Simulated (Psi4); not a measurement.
**ClF (chlorine monofluoride) at TPSSh/cc-pVTZ**

Aim: the vertical singlet–triplet gap of ClF (chlorine monofluoride) at TPSSh/cc-pVTZ, from 2 runs. 

The calculation is run with Psi4 1.11.

1 further run of the same task is left out (set aside as unsound or not needed).

**Experimental background.**

From NIST CCCBDB, for the gas: dipole moment 0.88 D.

How close the calculation comes is told below.

## (1) The structure to begin with

The species is ClF (2 atoms), meant as a singlet with charge 0. As SMILES, `FCl`. Geometry: relaxed at PBE0-D4/def2-TZVP.

Bond lengths: F1–Cl2 1.620 Å.

## (2) The energy at TPSSh/cc-pVTZ

job.json reads:

```json
{
  "schema_name": "qcschema_input",
  "schema_version": 1,
  "molecule": {
    "schema_name": "qcschema_molecule",
    "schema_version": 2,
    "symbols": ["F", "Cl"],
    "geometry": [0.0, 0.0, 0.05912953, 0.0, 0.0, 3.11986224],
    "molecular_charge": 0,
    "molecular_multiplicity": 1,
    "fix_symmetry": "c1"
  },
  "driver": "energy",
  "model": {
    "method": "tpssh",
    "basis": "cc-pVTZ"
  },
  "keywords": {
    "reference": "rks",
    "puream": true,
    "e_convergence": 1e-09,
    "d_convergence": 1e-08,
    "scf_type": "pk",
    "dft_radial_points": 99,
    "dft_spherical_points": 590,
    "scf_properties": ["LOWDIN_CHARGES", "MAYER_INDICES", "MULLIKEN_CHARGES"]
  }
}
```

The run is started by

```console
$ psi4 --qcschema job.json -n 1 --memory 1600MB
```

stdout:

```text
[...]
  Running in c1 symmetry.
[...]
  Nuclear repulsion =   49.988030480453162
[...]
  Multiplicity = 1
[...]
  Nalpha       = 13
  Nbeta        = 13
[...]
    Number of basis functions: 64
[...]
   @RKS iter   1:  -560.00628046688814   -1.03360e-01   4.45146e-03 ADIIS/DIIS
[...]
   @RKS iter   9:  -560.02760656685837   -2.84217e-12   3.13164e-09 DIIS
[...]
    Orbital Energies [Eh]
    ---------------------
    Doubly Occupied:
       1A   -101.486059     2A    -24.652654     3A     -9.459728
       4A     -7.215961     5A     -7.196301     6A     -7.196301
       7A     -1.220682     8A     -0.811485     9A     -0.521131
      10A     -0.464868    11A     -0.464868    12A     -0.311841
      13A     -0.311841
[...]
  @RKS Final Energy:  -560.02760656685837
   => Energetics <=
    Nuclear Repulsion Energy =             49.9880304804531619
    One-Electron Energy =                -873.6254997612525131
    Two-Electron Energy =                 298.5256330675945264
    DFT Exchange-Correlation Energy =     -34.9157703536536133
    Empirical Dispersion Energy =           0.0000000000000000
    VV10 Nonlocal Energy =                  0.0000000000000000
    Total Energy =                       -560.0276065668583669
[...]
 Multipole Moments:
 ------------------------------------------------------------------------------------
     Multipole            Electronic (a.u.)      Nuclear  (a.u.)        Total (a.u.)
 ------------------------------------------------------------------------------------
 L = 1.  Multiply by 2.5417464519 to convert [e a0] to [Debye]
 Dipole X            :          0.0000000            0.0000000            0.0000000
 Dipole Y            :          0.0000000            0.0000000            0.0000000
 Dipole Z            :         -0.1423306            0.4680760            0.3257454
 Magnitude           :                                                    0.3257454
[...]
  Mulliken Charges: (a.u.)
   Center  Symbol    Alpha    Beta     Spin     Total
       1     F     4.59559  4.59559  0.00000 -0.19118
       2    CL     8.40441  8.40441  0.00000  0.19118
   Total alpha = 13.00000, Total beta = 13.00000, Total charge =  0.00000
  Lowdin Charges: (a.u.)
   Center  Symbol    Alpha    Beta     Spin     Total
       1     F     4.56118  4.56118  0.00000 -0.12237
       2    CL     8.43882  8.43882  0.00000  0.12237
  Total alpha = 13.00000, Total beta = 13.00000, Total charge =  0.00000
[...]
```

The result, in JSON:

```text
{
 "driver": "energy",
 "model": {
  "method": "tpssh",
  "basis": "cc-pVTZ"
 },
 "success": true,
 "return_result": -560.0276065668584,
 "properties": {
  "calcinfo_nbasis": 64,
  "calcinfo_nmo": 64,
  "calcinfo_nalpha": 13,
  "calcinfo_nbeta": 13,
  "calcinfo_natom": 2,
  "nuclear_repulsion_energy": 49.98803048045316,
  "return_energy": -560.0276065668584,
  "scf_one_electron_energy": -873.6254997612525,
  "scf_two_electron_energy": 298.5256330675945,
  "scf_xc_energy": -34.91577035365361,
  "scf_dipole_moment": [4.0944059900711964e-15, 1.4737509198932146e-16, 0.32574539278854786],
  "scf_total_energy": -560.0276065668584,
  "scf_iterations": 9
 }
}
```

Wall time 13 s (1 thread of Intel Xeon Platinum 8259CL at 2.50GHz (Skylake/Cascade Lake), shared host); peak memory 0.91 GiB.

## (3) The triplet: energy and forces at UTPSSh/cc-pVTZ

input.in reads:

```
memory 1600 mb

molecule {
  0 3
  F      0.000000     0.000000     0.031290
  Cl     0.000000     0.000000     1.650960
  symmetry c1
}

set basis cc-pVTZ
set reference uks
set puream true
set e_convergence 1e-09
set d_convergence 1e-08
set scf_type pk
set dft_radial_points 99
set dft_spherical_points 590
set maxiter 100

e_tot, wfn = gradient('tpssh', return_wfn=True)
oeprop(wfn, 'QUADRUPOLE', 'DIPOLE', 'LOWDIN_CHARGES', title='TPSSH')
```

The run is started by

```console
$ psi4 input.in input.out -n 1
```

input.out, cut to the lines that bear on the results:

```text
[...]
  Running in c1 symmetry.
[...]
  Nuclear repulsion =   49.988030421326577
[...]
  Multiplicity = 3
[...]
  Nalpha       = 14
  Nbeta        = 12
[...]
    Number of basis functions: 64
[...]
   @UKS iter   1:  -559.87274025551073    3.01803e-02   5.63294e-03 ADIIS/DIIS
[...]
   @UKS iter  12:  -559.91186034036241   -7.95808e-13   7.54154e-10 DIIS
[...]
   @S^2 Observed:                2.005229311E+00
[...]
  @UKS Final Energy:  -559.91186034036241
   => Energetics <=
    Nuclear Repulsion Energy =             49.9880304213265774
    One-Electron Energy =                -873.5824774486062552
    Two-Electron Energy =                 298.6246942665960091
    DFT Exchange-Correlation Energy =     -34.9421075796787832
    Empirical Dispersion Energy =           0.0000000000000000
    VV10 Nonlocal Energy =                  0.0000000000000000
    Total Energy =                       -559.9118603403624093
[...]
  -Total Gradient:
     Atom            X                  Y                   Z
    ------   -----------------  -----------------  -----------------
       1        0.000000000000     0.000000000000     0.161537134207
       2       -0.000000000001    -0.000000000000    -0.161532649749
[...]
 Multipole Moments:
 ------------------------------------------------------------------------------------
     Multipole            Electronic (a.u.)      Nuclear  (a.u.)        Total (a.u.)
 ------------------------------------------------------------------------------------
 L = 1.  Multiply by 2.5417464519 to convert [e a0] to [Debye]
 Dipole X            :         -0.0000000            0.0000000           -0.0000000
 Dipole Y            :         -0.0000000            0.0000000           -0.0000000
 Dipole Z            :         -0.1804647            0.4680760            0.2876113
 Magnitude           :                                                    0.2876113
 L = 2.  Multiply by 1.3450342976 to convert [e a0^2] to [Debye ang]
 Quadrupole XX       :        -12.9083047            0.0000000          -12.9083047
 Quadrupole XY       :          0.2947691            0.0000000            0.2947691
[...]
```

Wall time 28 s (1 thread of Intel Xeon Platinum 8259CL at 2.50GHz (Skylake/Cascade Lake), shared host); peak memory 0.91 GiB.

## (4) Summary of results

At TPSSh/cc-pVTZ:

| quantity | value |
| --- | --- |
| singlet: total energy | -560.02761 Eh |
| singlet: dipole moment | 0.83 D |
| singlet: HOMO energy | -8.49 eV |
| singlet: LUMO energy | -3.47 eV |
| singlet: HOMO–LUMO gap | 5.02 eV |
| triplet: total energy | -559.91186 Eh |
| triplet: dipole moment | 0.73 D |
| triplet: HOMO energy (highest over α and β) | -5.29 eV |
| triplet: ⟨S²⟩ | 2.005 |
| triplet: largest force on an atom | 8.307 eV/Å |
| vertical energy of the triplet above the singlet | 3.150 eV |

At this shape the triplet lies 3.15 eV (73 kcal/mol) above the singlet. At TPSSh/cc-pVTZ: Experiment gives 0.88 D for the dipole moment (NIST CCCBDB), so the computed value is 0.05 D (6 %) too low.
